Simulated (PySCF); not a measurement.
# The bond of S2, level by level

What are the lowest state that PBE0 finds, the bond length, vibrational wavenumber and bond energy of S2, and how much do these hang on the method?

Program: PySCF 2.14.0. Level of theory: S 6-311G(d,p), no relativity. These are calculated values, not measurements.

## (1) The job

Settings of the job:

- atoms: S, S
- charge: 0
- basis: S 6-311G(d,p)
- Hamiltonian: no relativity
- basis functions: 52
- electrons treated: 32
- masses in u: 31.9721, 31.9721
- levels: PBE0, PBE, r²SCAN, BLYP, LDA, BHandHLYP, HF, MP2, SCS-MP2, CCSD, CCSD(T)
- grid: 80 radial by 434 angular points
- occupations: held fixed by the projection of orbital angular momentum
- dissociation limit: S + S, each in its ground configuration
- starting distance in angstrom: 1.970
- values of 2S to try: 0, 2, 4

Started as:

```sh
$ OMP_NUM_THREADS=1 python dia.py task.json out
```

After this run come: The PBE0 curve of the state that the search chose; Higher solutions at PBE0; PBE (GGA); r²SCAN (meta-GGA); BLYP (GGA); LDA; BHandHLYP (global hybrid GGA); UHF; MP2 and coupled cluster.

What does the calculation give? Wanted: for each run, Re; ωe; De.

As calculated:

Lowest PBE0 solution found, without spin–orbit coupling: ³Σg⁻ (triplet), unpaired electrons π ↑↑. State 2 has its PBE0 minimum 0.24 eV higher, as a spin-mixed determinant (⟨S²⟩ = 1.01), so this is no gap between pure states. State 3 has its PBE0 minimum 1.06 eV higher. State 4 has its PBE0 minimum 3.66 eV higher. The other levels ran on the lowest alone.

```
      level  Re (Å)  ωe (cm⁻¹)  De (eV)
        UHF   1.878        792     1.68
    UHF-MP2   1.919        679     3.59
UHF-SCS-MP2   1.912        700     3.31
   UHF-CCSD   1.913        705     3.22
UHF-CCSD(T)   1.925        680     3.44
        LDA   1.920        686     5.40
        PBE   1.935        667     4.57
       BLYP   1.957        631     4.27
     r²SCAN   1.918        696     4.37
       PBE0   1.906        722     4.16
  BHandHLYP   1.897        741     3.54
   measured  1.8892     725.65      n/a
```

De is counted to S + S in their ground configurations.

Measured values: Huber and Herzberg, Constants of Diatomic Molecules, 1979.

Differences from the measured constants:

```
      level  Re (mÅ)  ωe (%)
        UHF      -11    +9.2
    UHF-MP2      +30    -6.5
UHF-SCS-MP2      +22    -3.6
   UHF-CCSD      +24    -2.8
UHF-CCSD(T)      +35    -6.3
        LDA      +31    -5.5
        PBE      +46    -8.1
       BLYP      +68   -13.0
     r²SCAN      +28    -4.0
       PBE0      +17    -0.5
  BHandHLYP       +8    +2.1
```

**Reading.** Against the measured constants, the bond length is nearest at BHandHLYP (+8 mÅ) and farthest at BLYP (+68 mÅ); the wavenumber is nearest at PBE0 (-0.5 %) and farthest at BLYP (-13.0 %). Hartree–Fock makes the bond too short and too stiff against this reference, as it mostly does. PBE gives a bond that is too long and too soft, as GGAs tend to. In a basis this small the correlated methods are far from their limit, so the ranking is that of method and basis together. Of the levels with a De here, UHF gives the least (1.68 eV) and LDA the most (5.40 eV).

Correlated steps freeze 10 core orbitals. At UHF the stretched side of the curve climbs above De, by a hump or because the determinant held fixed goes to a higher limit.

**Sources of the measured values.**

From Huber and Herzberg, Constants of Diatomic Molecules, 1979, for the gas: bond length Re 1.8892 Å; harmonic wavenumber ωe 725.65 cm⁻¹.
